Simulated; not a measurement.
PtS in space group P4_2/mmc (No. 131; Pt on 2c, S on 2e) is relaxed with PBE (plane waves, PAW). What lattice parameters of the conventional cell result?

a = 3.532 Å, c = 6.111 Å.

Is it a metal or does it have a gap at this level?

A gap of 0.42 eV, direct.

Measured, for comparison: gap (eV) 0.80 [room temperature; as given in M. J. van Setten, M. Giantomassi, X. Gonze et al., Physical review. B. (2017), arXiv:1709.07349] against 0.42 (no spin–orbit coupling). The calculation is for a static lattice.

The workflow started from a Materials Project entry (that database holds measured and hypothetical structures alike); the Crystallography Open Database files this formula in space group No. 131, but the cells were not matched. Its standing as an ambient phase is unchecked. The PBE relaxation kept the symmetry of its start; whether a distortion lowers the energy is not shown. The run is not spin-polarised. Spin–orbit coupling is left out wherever it is not named.

Potentials: the later of the program's two PAW sets.
